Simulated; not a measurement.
# AlSiH (singlet): correlated methods under varied settings at a displaced geometry (v2), part 2 of 2

Gaussian basis; the settings change from run to run.

**8. CCSDT/cc-pVDZ**

in.yaml

```yaml
crystal:
  periodic: [false, false, false]
  atoms:
    - {symbol: Si, position_ang: [0.080919, -0.069607, 1.272070]}
    - {symbol: Al, position_ang: [-0.083955, 0.019133, -1.361637]}
    - {symbol: H, position_ang: [-0.007335, 1.427366, 1.004373]}
basis:
  gaussian: {orbitals: cc-pVDZ, fitting: {mean_field: def2-universal-jkfit}}
magnetization: {spin_polarized: true, initial_magnetization: 0}
hamiltonian: {xc: {name: B3LYP}}
correlation: {method: ccsdt, electrons: outside_noble_gas}
```

Run with:

```
dft run in.yaml --threads 1 --pin off --events-out ev --progress --plain --max-ram 2393MiB
```

The program printed:

```text
Functional definition: B3LYP
  name "B3LYP"
  cite "Stephens, Devlin, Chabalowski & Frisch, J. Phys. Chem. 98, 11623 (1994) doi:10.1021/j100096a001"
  cite "Becke, Phys. Rev. A 38, 3098 (1988) doi:10.1103/PhysRevA.38.3098"
  cite "Lee, Yang & Parr, Phys. Rev. B 37, 785 (1988) doi:10.1103/PhysRevB.37.785"
  cite "Vosko, Wilk & Nusair, Can. J. Phys. 58, 1200 (1980) doi:10.1139/p80-159"
  parameter a0 = 0.2
  parameter ax = 0.72
  parameter ac = 0.81
  exchange = (1 - a0 - ax)*slater_x + ax*b88_x + a0*exact_x
  correlation = (1 - ac)*vwn_rpa_c + ac*lyp_c
274 factors; integrals over basis functions are off by at most 3.8e-1 eV
mean field evaluation 1: about -14484.9608 eV, gradient 1.5e1 eV
mean field evaluation 2: about -14484.9605 eV, gradient 1.5e1 eV
mean field evaluation 4: about -14487.4332 eV, gradient 7.0e0 eV
mean field evaluation 8: about -14488.0215 eV, gradient 1.5e-1 eV
mean field evaluation 16: about -14488.0217 eV, gradient 1.5e-5 eV
mean field evaluation 32: about -14488.2244 eV, gradient 6.7e-1 eV
mean field evaluation 64: about -14488.9971 eV, gradient 8.5e-2 eV
mean field evaluation 96: about -14488.5919 eV, gradient 1.4e-6 eV
mean field evaluation 128: about -14488.9989 eV, gradient 9.2e-2 eV
mean field evaluation 160: about -14480.0892 eV, gradient 1.1e1 eV
mean field evaluation 192: about -14488.9765 eV, gradient 2.6e-3 eV
mean field -14489.00158333 eV, -532.4609871895 hartree, gradient 2.1e-6 eV, S^2 0.975736; 15 other end points of the search recorded, 0 dependent functions left out
10 core orbitals not correlated: weight in the atoms' cores, before any rotation towards them, 1.000 or more for the frozen orbitals, at most 0.000 for the correlated occupied ones
reference -14458.41490400 eV, -531.3369474565 hartree; 4, 4 occupied and 27, 27 virtual orbitals, 274 factors
second order -3.27858953 eV of doubles, -0.18070293 eV of singles
cycle   1  -3.98949993 eV  change   -5.3e-1 eV  update   9.0e-2
cycle   2  -4.29719567 eV  change   -3.1e-1 eV  update   4.7e-2
cycle   3  -4.45961223 eV  change   -1.6e-1 eV  update   2.9e-2
cycle   4  -4.47073909 eV  change   -1.1e-2 eV  update   1.7e-2
cycle   5  -4.48567974 eV  change   -1.5e-2 eV  update   1.5e-2
cycle   6  -4.49766201 eV  change   -1.2e-2 eV  update   1.3e-2
cycle   7  -4.50703620 eV  change   -9.4e-3 eV  update   1.3e-2
cycle   8  -4.52825601 eV  change   -2.1e-2 eV  update   1.2e-2
cycle   9  -4.55476305 eV  change   -2.7e-2 eV  update   1.1e-2
cycle  10  -4.57868297 eV  change   -2.4e-2 eV  update   9.4e-3
cycle  11  -4.60210780 eV  change   -2.3e-2 eV  update   6.8e-3
cycle  12  -4.61056842 eV  change   -8.5e-3 eV  update   4.7e-3
cycle  13  -4.61927244 eV  change   -8.7e-3 eV  update   3.5e-3
cycle  14  -4.61867643 eV  change    6.0e-4 eV  update   2.6e-3
cycle  15  -4.62088538 eV  change   -2.2e-3 eV  update   1.7e-3
cycle  16  -4.61898899 eV  change    1.9e-3 eV  update   1.0e-3
cycle  17  -4.61997586 eV  change   -9.9e-4 eV  update   7.3e-4
cycle  18  -4.61996112 eV  change    1.5e-5 eV  update   4.7e-4
cycle  19  -4.61967854 eV  change    2.8e-4 eV  update   3.3e-4
cycle  20  -4.61979631 eV  change   -1.2e-4 eV  update   2.1e-4
cycle  21  -4.61966208 eV  change    1.3e-4 eV  update   1.4e-4
cycle  22  -4.61970449 eV  change   -4.2e-5 eV  update   8.3e-5
cycle  23  -4.61973499 eV  change   -3.0e-5 eV  update   4.8e-5
cycle  24  -4.61976966 eV  change   -3.5e-5 eV  update   3.2e-5
cycle  25  -4.61979500 eV  change   -2.5e-5 eV  update   1.9e-5
cycle  26  -4.61980445 eV  change   -9.5e-6 eV  update   1.0e-5
cycle  27  -4.61980306 eV  change    1.4e-6 eV  update   7.2e-6
cycle  28  -4.61980239 eV  change    6.7e-7 eV  update   4.7e-6
cycle  29  -4.61980095 eV  change    1.4e-6 eV  update   3.0e-6
cycle  30  -4.61979961 eV  change    1.3e-6 eV  update   2.1e-6
cycle  31  -4.61979882 eV  change    7.9e-7 eV  update   1.8e-6
cycle  32  -4.61979711 eV  change    1.7e-6 eV  update   1.4e-6
cycle  33  -4.61979648 eV  change    6.3e-7 eV  update   1.2e-6
cycle  34  -4.61979583 eV  change    6.5e-7 eV  update   1.0e-6
cycle  35  -4.61979449 eV  change    1.3e-6 eV  update   8.4e-7
cycle  36  -4.61979372 eV  change    7.7e-7 eV  update   6.5e-7
cycle  37  -4.61979311 eV  change    6.1e-7 eV  update   5.4e-7
cycle  38  -4.61979250 eV  change    6.1e-7 eV  update   4.5e-7
cycle  39  -4.61979190 eV  change    6.0e-7 eV  update   3.9e-7
cycle  40  -4.61979163 eV  change    2.7e-7 eV  update   3.8e-7
cycle   1  -4.61979113 eV  update   4.5e-7
cycle   2  -4.61979109 eV  change    4.6e-8 eV  update   3.5e-7
cycle   3  -4.61979088 eV  change    2.1e-7 eV  update   2.8e-7
cycle   4  -4.61979079 eV  change    8.9e-8 eV  update   2.4e-7
cycle   5  -4.61979054 eV  change    2.5e-7 eV  update   2.3e-7
cycle   6  -4.61979007 eV  change    4.7e-7 eV  update   2.0e-7
cycle   7  -4.61978975 eV  change    3.2e-7 eV  update   1.4e-7
cycle   8  -4.61978951 eV  change    2.4e-7 eV  update   1.0e-7
WARN: the results are in doubt because among natural orbitals full CI differs from the method by +0.556 eV
Total energy: -14463.03469351 eV, -531.5067215895 hartree
In doubt: among natural orbitals full CI differs from the method by +0.556 eV
```

It took 21 s on 1 thread of Intel Xeon at 2.60GHz, shared host.

From the report: ⟨S²⟩ of the determinant 0.976 (pure singlet: 0.00); correlation -4.6198 eV; T1 0.058; largest double amplitude 0.58. The determinant of CCSDT (⟨S²⟩ 0.98) is far from a pure spin state, so its energy mixes those of several spin states; high orders of coupled cluster remove much of that, low ones don't. The orbitals are Kohn-Sham ones, so correlation energy and T1 don't compare with those on Hartree-Fock orbitals. Mind the lines of doubt at the end of the log.

**9. NEVPT2(2,2)/def2-mTZVP**

in.yaml

```yaml
crystal:
  periodic: [false, false, false]
  atoms:
    - {symbol: Si, position_ang: [0.080919, -0.069607, 1.272070]}
    - {symbol: Al, position_ang: [-0.083955, 0.019133, -1.361637]}
    - {symbol: H, position_ang: [-0.007335, 1.427366, 1.004373]}
basis:
  gaussian: {orbitals: def2-mTZVP}
correlation: {method: sc_nevpt2, electrons: valence, active_space: {window: {electrons: 2, orbitals: 2}, states: [{multiplicity: 1, weights: [1, 0.5, 1]}]}}
```

The command is unchanged.

The program printed:

```text
Functional definition: HF
  name "HF"
  cite "Fock, Z. Phys. 61, 126 (1930) doi:10.1007/BF01340294"
  parent pbe
  exchange = exact_x
  correlation = 0
721 factors; integrals over basis functions are off by at most 2.3e-7 eV
mean field evaluation 1: about -14455.5101 eV, gradient 1.3e1 eV
mean field evaluation 2: about -14455.5122 eV, gradient 1.3e1 eV
mean field evaluation 4: about -14456.8422 eV, gradient 1.5e0 eV
mean field evaluation 8: about -14456.8706 eV, gradient 2.5e-3 eV
mean field evaluation 16: about -14457.9888 eV, gradient 1.8e-1 eV
mean field evaluation 32: about -14456.8706 eV, gradient 3.7e-4 eV
mean field evaluation 64: about -14448.1839 eV, gradient 1.4e1 eV
mean field -14457.98591653 eV, -531.3211824576 hartree, gradient 1.6e-6 eV, S^2 0.000000; 8 other end points of the search recorded, 0 dependent functions left out; unrestricted orbitals would lower it
reference -14457.98591653 eV, -531.3211824576 hartree; 14, 14 occupied and 33, 33 virtual orbitals, 721 factors
state -14458.04260520 eV, -531.3232657279 hartree
state -14457.80037525 eV, -531.3143639413 hartree
state -14456.74822933 eV, -531.2756982919 hartree
state -14458.04260520 eV, -531.3232657279 hartree; corrected -14460.84123596 eV, -531.4261135113 hartree
state -14457.80037525 eV, -531.3143639413 hartree; corrected -14460.85664178 eV, -531.4266796649 hartree
state -14456.74822933 eV, -531.2756982919 hartree; corrected -14460.15514360 eV, -531.4009000820 hartree
Total energy: -14460.56988018 eV, -531.4161413703 hartree
```

It took 1.5 s on 1 thread of Intel Xeon at 2.60GHz, shared host.

From the report: 2 determinants; active occupations (of the averaged states) 1.00, 1.00.

**10. BCCD(T) on UHF/def2-SVP**

in.yaml

```yaml
crystal:
  periodic: [false, false, false]
  atoms:
    - {symbol: Si, position_ang: [0.080919, -0.069607, 1.272070]}
    - {symbol: Al, position_ang: [-0.083955, 0.019133, -1.361637]}
    - {symbol: H, position_ang: [-0.007335, 1.427366, 1.004373]}
basis:
  gaussian: {orbitals: def2-SVP}
magnetization: {spin_polarized: true, initial_magnetization: 0}
correlation: {method: bccd_t, electrons: valence}
```

The command is unchanged.

The program printed:

```text
Functional definition: HF
  name "HF"
  cite "Fock, Z. Phys. 61, 126 (1930) doi:10.1007/BF01340294"
  parent pbe
  exchange = exact_x
  correlation = 0
377 factors; integrals over basis functions are off by at most 1.2e-3 eV
mean field evaluation 1: about -14450.8637 eV, gradient 8.5e0 eV
mean field evaluation 2: about -14450.8645 eV, gradient 8.5e0 eV
mean field evaluation 4: about -14452.1116 eV, gradient 9.8e-1 eV
mean field evaluation 8: about -14452.1377 eV, gradient 6.3e-3 eV
mean field evaluation 16: about -14452.2797 eV, gradient 9.2e-1 eV
mean field evaluation 32: about -14452.8012 eV, gradient 1.5e-2 eV
mean field evaluation 64: about -14452.1377 eV, gradient 8.5e-3 eV
mean field evaluation 96: about -14453.3178 eV, gradient 2.8e-6 eV
mean field evaluation 128: about -14453.8627 eV, gradient 2.3e-6 eV
mean field evaluation 160: about -14453.8627 eV, gradient 2.3e-6 eV
mean field evaluation 192: about -14453.3242 eV, gradient 1.4e-2 eV
mean field evaluation 224: about -14451.7661 eV, gradient 3.0e0 eV
mean field evaluation 256: about -14453.1045 eV, gradient 1.5e0 eV
mean field evaluation 288: about -14453.0160 eV, gradient 1.3e0 eV
mean field evaluation 320: about -14452.1523 eV, gradient 5.0e-1 eV
mean field evaluation 352: about -14451.1968 eV, gradient 2.9e0 eV
mean field evaluation 384: about -14451.1898 eV, gradient 1.0e-3 eV
mean field evaluation 416: about -14452.0119 eV, gradient 2.4e0 eV
mean field evaluation 448: about -14452.1214 eV, gradient 1.3e-3 eV
mean field evaluation 480: about -14451.2509 eV, gradient 1.8e0 eV
mean field evaluation 512: about -14449.8094 eV, gradient 2.3e0 eV
mean field evaluation 544: about -14448.4154 eV, gradient 2.6e0 eV
mean field evaluation 576: about -14448.6544 eV, gradient 2.7e-2 eV
mean field evaluation 608: about -14449.4112 eV, gradient 1.2e0 eV
mean field evaluation 640: about -14453.3178 eV, gradient 2.2e-3 eV
mean field evaluation 672: about -14452.3752 eV, gradient 4.5e-2 eV
mean field evaluation 704: about -14451.3392 eV, gradient 1.9e0 eV
mean field evaluation 736: about -14450.0683 eV, gradient 3.2e-2 eV
mean field evaluation 768: about -14450.4257 eV, gradient 3.1e0 eV
mean field evaluation 800: about -14448.0469 eV, gradient 6.7e0 eV
mean field evaluation 832: about -14453.3122 eV, gradient 3.7e-1 eV
mean field evaluation 864: about -14450.7732 eV, gradient 7.0e0 eV
mean field evaluation 896: about -14452.5207 eV, gradient 3.2e-1 eV
mean field evaluation 928: about -14452.1184 eV, gradient 4.8e-1 eV
mean field evaluation 960: about -14452.4371 eV, gradient 7.2e-1 eV
mean field evaluation 992: about -14452.0039 eV, gradient 6.3e-1 eV
mean field evaluation 1024: about -14452.3753 eV, gradient 4.0e-3 eV
mean field evaluation 1056: about -14451.1906 eV, gradient 2.6e-2 eV
mean field evaluation 1088: about -14450.7849 eV, gradient 3.3e0 eV
mean field evaluation 1120: about -14453.8626 eV, gradient 2.6e-2 eV
mean field evaluation 1152: about -14452.1386 eV, gradient 1.2e-1 eV
mean field evaluation 1184: about -14452.1215 eV, gradient 5.5e-2 eV
mean field evaluation 1216: about -14452.4628 eV, gradient 1.2e0 eV
mean field evaluation 1248: about -14451.1898 eV, gradient 3.4e-3 eV
mean field evaluation 1280: about -14451.6718 eV, gradient 2.7e0 eV
mean field evaluation 1312: about -14452.1305 eV, gradient 3.2e-1 eV
mean field evaluation 1344: about -14452.3695 eV, gradient 6.3e-1 eV
mean field evaluation 1376: about -14452.1214 eV, gradient 4.5e-4 eV
mean field -14453.96865583 eV, -531.1735508499 hartree, gradient 2.8e-6 eV, S^2 1.121408; 29 other end points of the search recorded, 0 dependent functions left out
determinant -14453.96865583 eV, -531.1735508499 hartree, with singles and doubles -14457.80003099 eV, -531.3143512899 hartree
determinant -14453.86265040 eV, -531.1696552224 hartree, with singles and doubles -14457.77088162 eV, -531.3132800703 hartree
determinant -14452.80118594 eV, -531.1306471226 hartree, with singles and doubles -14456.80440338 eV, -531.2777626502 hartree
determinant -14452.66002580 eV, -531.1254595833 hartree, with singles and doubles -14457.01748967 eV, -531.2855934269 hartree
determinant -14452.37526158 eV, -531.1149946911 hartree, with singles and doubles -14456.01007921 eV, -531.2485717753 hartree
determinant -14452.12141751 eV, -531.1056660937 hartree, with singles and doubles -14455.93897714 eV, -531.2459588227 hartree
determinant -14452.09864888 eV, -531.1048293622 hartree, with singles and doubles -14455.98599326 eV, -531.2476866330 hartree
determinant -14451.18975733 eV, -531.0714282138 hartree, with singles and doubles -14455.44369729 eV, -531.2277576238 hartree
determinant -14451.16100440 eV, -531.0703715631 hartree, with singles and doubles -14455.04652083 eV, -531.2131616580 hartree
determinant -14450.87838987 eV, -531.0599856707 hartree, with singles and doubles -14454.70400998 eV, -531.2005746165 hartree
determinant -14453.96865583 eV, -531.1735508499 hartree, with singles and doubles -14457.80323108 eV, -531.3144688913 hartree
determinant -14453.86265040 eV, -531.1696552224 hartree, with singles and doubles -14457.77563614 eV, -531.3134547958 hartree
10 core orbitals not correlated: weight in the atoms' cores, before any rotation towards them, 1.000 or more for the frozen orbitals, at most 0.000 for the correlated occupied ones
reference -14453.96865583 eV, -531.1735508499 hartree; 4, 4 occupied and 27, 27 virtual orbitals, 377 factors
second order -2.80423886 eV of doubles, -0.00000000 eV of singles
cycle   1  -3.83672566 eV  change   -2.2e-3 eV  update   1.4e-2
cycle   2  -3.82617936 eV  change    1.1e-2 eV  update   6.1e-3
cycle   3  -3.82300464 eV  change    3.2e-3 eV  update   4.1e-3
cycle   4  -3.82503976 eV  change   -2.0e-3 eV  update   3.0e-3
cycle   5  -3.82725205 eV  change   -2.2e-3 eV  update   2.3e-3
cycle   6  -3.82851110 eV  change   -1.3e-3 eV  update   1.7e-3
cycle   7  -3.82896155 eV  change   -4.5e-4 eV  update   1.1e-3
cycle   8  -3.82895538 eV  change    6.2e-6 eV  update   5.7e-4
cycle   9  -3.82894425 eV  change    1.1e-5 eV  update   3.2e-4
cycle  10  -3.82892158 eV  change    2.3e-5 eV  update   1.8e-4
cycle  11  -3.82892652 eV  change   -4.9e-6 eV  update   1.0e-4
cycle  12  -3.82891471 eV  change    1.2e-5 eV  update   5.2e-5
cycle  13  -3.82890943 eV  change    5.3e-6 eV  update   3.0e-5
cycle  14  -3.82889408 eV  change    1.5e-5 eV  update   1.8e-5
cycle  15  -3.82888723 eV  change    6.8e-6 eV  update   1.1e-5
cycle  16  -3.82888457 eV  change    2.7e-6 eV  update   5.9e-6
perturbative correction -0.16737409 eV, -0.0061508842 hartree
WARN: the results are in doubt because among natural orbitals full CI differs from the method by +0.241 eV
Total energy: -14457.96491449 eV, -531.3204106470 hartree
In doubt: among natural orbitals full CI differs from the method by +0.241 eV
```

It took 12 s on 1 thread of Intel Xeon at 2.60GHz, shared host.

From the report: ⟨S²⟩ of the determinant 1.121 (pure singlet: 0.00); correlation -3.9963 eV; largest double amplitude 0.10. The program marks this result as in doubt; its last lines say why.

**11. The runs in one table**

 † marks a result that the program doubts.

```csv
level,correlated,functions,energy (eV),time
BCCD on RHF/cc-pVTZ-DK,valence,82,-14491.9491,7.5 s
MP2 on UHF/aug-cc-pVDZ,outside noble gas,63,-14461.8919,9 s
CCSD/6-31G* (on PBE0 orbitals),outside noble gas,40,-14460.9990,0.84 s
HF/6-31G,,28,-14456.9696,1 s
CCSD on RHF/x2c-TZVPPall (beside a point charge),valence,98,-14492.1541,7 s
HF/6-31++G**,,52,-14457.2837,1.5 s
CCSDT/cc-pVDZ (on B3LYP orbitals) †,outside noble gas,41,-14463.0347,21 s
"NEVPT2(2,2)/def2-mTZVP (mean of several states)",valence,47,-14460.5699,1.5 s
BCCD(T) on UHF/def2-SVP †,valence,41,-14457.9649,12 s
```

**12. Summary of results**

The summary covers parts 1 to 2.

| quantity | value |
| --- | --- |
| runs | 9 |
| quickest | CCSD/6-31G* (on PBE0 orbitals), 0.84 s |
| slowest | CCSDT/cc-pVDZ (on B3LYP orbitals) †, 21 s |

In words: Total energies in different bases, with other cores or another treatment of relativity can't be set against each other. CCSDT/cc-pVDZ (on B3LYP orbitals) † took 25 times as long as CCSD/6-31G* (on PBE0 orbitals); the jobs differ in more than the method.
